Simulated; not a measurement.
### Question
Ir (fcc (Cu type), Fm-3m) is relaxed with the unnamed program at the PBE level (PAW). What lattice parameters of the conventional cell result?

### Answer
a = 3.870 Å.

Measured, for comparison: a (Å) 3.831 [static lattice; 0 K; as given in Daniel Mejia-Rodriguez, S. B. Trickey, Physical review. B. (2018), arXiv:1807.09216] against 3.870. The calculation is for a static lattice.

The PBE relaxation kept the symmetry of its start. The run is not spin-polarised. Scalar-relativistic: spin–orbit coupling is off unless named, which matters more the heavier the elements.

Potentials: the earlier of the program's two PAW sets.
